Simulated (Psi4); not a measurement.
**C2H2F2 (vinylidene fluoride) at TPSSh/aug-cc-pVDZ**

Aim: the energy change on altering one bond length of C2H2F2 (vinylidene fluoride) at TPSSh/aug-cc-pVDZ, from 2 runs. 

The results are computed with Psi4 1.11.

2 further runs of the same task are left out: 2 set aside as unsound or not needed. Runs told in other sessions of the task aren't counted.

**The experiment to reproduce.**

From NIST CCCBDB, for the gas: dipole moment 1.38 D.

How close the calculation comes is told below.

## 1. Starting point

The species is C2H2F2 (6 atoms), meant as a singlet with charge 0. SMILES: `C=C(F)F`. The shape is that of a PBE0-D4/def2-TZVP optimisation.

Bond lengths: C1–C2 1.315 Å, C2–F3 1.313 Å, C2–F4 1.313 Å, C1–H5 1.079 Å, C1–H6 1.079 Å. Angles: C1–C2–F3 125.2°, C1–C2–F4 125.2°, F3–C2–F4 109.6°, C2–C1–H5 119.7°, C2–C1–H6 119.7°, H5–C1–H6 120.6°.

## 2. A single-point energy at TPSSh/aug-cc-pVDZ

File c2h2f2.py:

```python
import psi4

psi4.set_memory(1600000000)
psi4.set_num_threads(1)
psi4.core.set_output_file('run.log', False)

molecule = psi4.geometry("""
0 1
C
C 1 1.314656
F 2 1.313242 1 125.18537
F 2 1.313249 3 109.62663 1 179.9995
H 1 1.078669 2 119.68351 3 -179.99828
H 1 1.078712 5 120.63326 2 -179.99501
symmetry c1
no_reorient
no_com
""")

psi4.set_options({
    'basis': 'aug-cc-pVDZ',
    'puream': True,
    'e_convergence': 1e-09,
    'd_convergence': 1e-08,
    'scf_type': 'pk',
    'dft_radial_points': 99,
    'dft_spherical_points': 590,
})

E, wfn = psi4.energy('tpssh', return_wfn=True)
psi4.oeprop(wfn, 'DIPOLE', 'WIBERG_LOWDIN_INDICES', 'MULLIKEN_CHARGES', title='TPSSH')
print(f'total energy {E:.8f} hartree = {E * 27.211386:.5f} eV')
```

Started as:

```
python c2h2f2.py
```

run.log:

```text
[...]
  Running in c1 symmetry.
[...]
  Nuclear repulsion =  118.253193135146773
[...]
  Multiplicity = 1
[...]
  Nalpha       = 16
  Nbeta        = 16
[...]
    Number of basis functions: 110
[...]
   @RKS iter   1:  -276.82003329489260   -1.12611e-01   6.74631e-03 DIIS/ADIIS
[...]
   @RKS iter  11:  -277.10307332494426   -7.38964e-13   1.98076e-09 DIIS
[...]
    Orbital Energies [Eh]
    ---------------------
    Doubly Occupied:
       1A    -24.670838     2A    -24.670833     3A    -10.296729
       4A    -10.135230     5A     -1.281833     6A     -1.220746
       7A     -0.773092     8A     -0.630975     9A     -0.569720
      10A     -0.510750    11A     -0.510637    12A     -0.433797
      13A     -0.431270    14A     -0.419265    15A     -0.397805
      16A     -0.258207
[...]
  @RKS Final Energy:  -277.10307332494426
   => Energetics <=
    Nuclear Repulsion Energy =            118.2531931351467733
    One-Electron Energy =                -616.1756345821250989
    Two-Electron Energy =                 250.2084969432866899
    DFT Exchange-Correlation Energy =     -29.3891288212526050
    Empirical Dispersion Energy =           0.0000000000000000
    VV10 Nonlocal Energy =                  0.0000000000000000
    Total Energy =                       -277.1030733249442619
[...]
 Multipole Moments:
 ------------------------------------------------------------------------------------
     Multipole            Electronic (a.u.)      Nuclear  (a.u.)        Total (a.u.)
 ------------------------------------------------------------------------------------
 L = 1.  Multiply by 2.5417464519 to convert [e a0] to [Debye]
 Dipole X            :         -0.0000578            0.0000859            0.0000282
 Dipole Y            :          0.0000125           -0.0000102            0.0000023
 Dipole Z            :          4.4183573           -4.8925059           -0.4741486
 Magnitude           :                                                    0.4741486
[...]
  Mulliken Charges: (a.u.)
   Center  Symbol    Alpha    Beta     Spin     Total
       1     C     2.83548  2.83548  0.00000  0.32904
       2     C     2.41882  2.41882  0.00000  1.16236
       3     F     4.70463  4.70463  0.00000 -0.40926
       4     F     4.70463  4.70463  0.00000 -0.40927
       5     H     0.66824  0.66824  0.00000 -0.33648
       6     H     0.66819  0.66819  0.00000 -0.33638
   Total alpha = 16.00000, Total beta = 16.00000, Total charge =  0.00000
  Wiberg Bond Indices using Orthogonal Lowdin Orbitals:
[...]
```

Standard output:

```text
total energy -277.10307332 hartree = -7540.35869 eV
```

It took 66 s on 1 thread of Intel Xeon Platinum 8259CL at 2.50GHz (Skylake/Cascade Lake), shared host; peak memory 0.55 GiB.

## 3. The distorted shape: energy and forces at TPSSh/aug-cc-pVDZ

File run_ase.py:

```python
import numpy as np
from ase.calculators.psi4 import Psi4
from ase import Atoms

mol = Atoms(['C', 'C', 'F', 'F', 'H', 'H'], positions=[
    [0.052064, 0.461700, -0.900636],
    [0.272964, -0.403900, 0.063864],
    [-0.454900, -0.363600, 1.607600],
    [1.087164, -1.431400, -0.013236],
    [0.562164, 0.351300, -1.844636],
    [-0.637636, 1.275500, -0.740436],
])
calc = Psi4(atoms=mol, method='tpssh', basis='aug-cc-pVDZ', memory='1600MB', num_threads=1, charge=0, multiplicity=1, label='calc')
calc.psi4.set_options({'puream': True, 'e_convergence': 1e-09, 'd_convergence': 1e-08, 'scf_type': 'pk', 'dft_radial_points': 99, 'dft_spherical_points': 590})
mol.calc = calc

forces = mol.get_forces()
print(f'energy: {mol.get_potential_energy():.6f} eV')
print('forces / eV A^-1')
print(np.round(forces, 5))
```

Started as:

```
python run_ase.py
```

calc.dat:

```text
[...]
  Running in c1 symmetry.
[...]
  Nuclear repulsion =  108.618786124135696
[...]
  Multiplicity = 1
[...]
  Nalpha       = 16
  Nbeta        = 16
[...]
    Number of basis functions: 110
[...]
   @RKS iter   1:  -276.78916775677271   -4.26535e-01   6.56348e-03 ADIIS/DIIS
[...]
   @RKS iter  12:  -277.05275913127252   -4.32010e-12   1.77136e-09 DIIS
[...]
    Orbital Energies [Eh]
    ---------------------
    Doubly Occupied:
       1A    -24.703787     2A    -24.619515     3A    -10.320655
       4A    -10.169437     5A     -1.277243     6A     -1.111865
       7A     -0.796279     8A     -0.630300     9A     -0.528157
      10A     -0.516442    11A     -0.501115    12A     -0.437745
      13A     -0.408807    14A     -0.370242    15A     -0.360201
      16A     -0.288958
[...]
  @RKS Final Energy:  -277.05275913127252
   => Energetics <=
    Nuclear Repulsion Energy =            108.6187861241356956
    One-Electron Energy =                -597.2438134517918797
    Two-Electron Energy =                 240.8164084576563369
    DFT Exchange-Correlation Energy =     -29.2441402612726904
    Empirical Dispersion Energy =           0.0000000000000000
    VV10 Nonlocal Energy =                  0.0000000000000000
    Total Energy =                       -277.0527591312725235
[...]
 Multipole Moments:
 ------------------------------------------------------------------------------------
     Multipole            Electronic (a.u.)      Nuclear  (a.u.)        Total (a.u.)
 ------------------------------------------------------------------------------------
 L = 1.  Multiply by 2.5417464519 to convert [e a0] to [Debye]
 Dipole X            :          0.8658182           -0.6642899            0.2015283
 Dipole Y            :         -2.8401054            3.2125551            0.3724497
 Dipole Z            :          2.8525620           -3.9242321           -1.0716701
 Magnitude           :                                                    1.1523061
[...]
  -Total Gradient:
     Atom            X                  Y                   Z
    ------   -----------------  -----------------  -----------------
       1        0.014372208719    -0.010283009890    -0.014538656139
       2        0.021685488892     0.010948553955    -0.066396694095
       3       -0.043220023562     0.002025259741     0.092283389888
       4        0.008149802212    -0.001211636949    -0.016009377772
       5       -0.003953681783     0.002631792071     0.004330202484
       6        0.002963230441    -0.004108006585     0.000332763931
[...]
```

On the terminal:

```text
energy: -7538.989578 eV
forces / eV A^-1
[[-0.73905  0.52877  0.74761]
 [-1.11511 -0.563    3.41426]
 [ 2.22246 -0.10414 -4.7454 ]
 [-0.41908  0.0623   0.82324]
 [ 0.20331 -0.13533 -0.22267]
 [-0.15238  0.21124 -0.01711]]
```

Run time: 86 s. Hardware: 1 thread of Intel Xeon Platinum 8259CL at 2.50GHz (Skylake/Cascade Lake), shared host; peak memory 0.58 GiB.

## 4. Summary of results

Level: TPSSh/aug-cc-pVDZ.

```
                                                         quantity          value
                                        first shape: total energy  -277.10307 Eh
                                       first shape: dipole moment         1.21 D
                                         first shape: HOMO energy       -7.03 eV
                                         first shape: LUMO energy       -0.14 eV
                                       first shape: HOMO–LUMO gap        6.88 eV
                                    distorted shape: total energy  -277.05276 Eh
                                   distorted shape: dipole moment         2.93 D
                                     distorted shape: HOMO energy       -7.86 eV
                                     distorted shape: LUMO energy       -2.15 eV
                                   distorted shape: HOMO–LUMO gap        5.72 eV
                        distorted shape: largest force on an atom     5.241 eV/Å
energy change with the C2–F3 bond stretched from 1.313 to 1.707 Å       1.369 eV
```

What this shows: With the C2–F3 bond stretched from 1.313 to 1.707 Å the energy rises by 1.37 eV (32 kcal/mol). The first shape isn't relaxed at this level, so the change isn't measured from a minimum. Mulliken charges (first shape) run from -0.41 on F4 to +1.16 on C2; in a basis this large or diffuse they mean little. Experiment gives 1.38 D for the dipole moment (NIST CCCBDB), so the computed value is 0.17 D (13 %) too low.
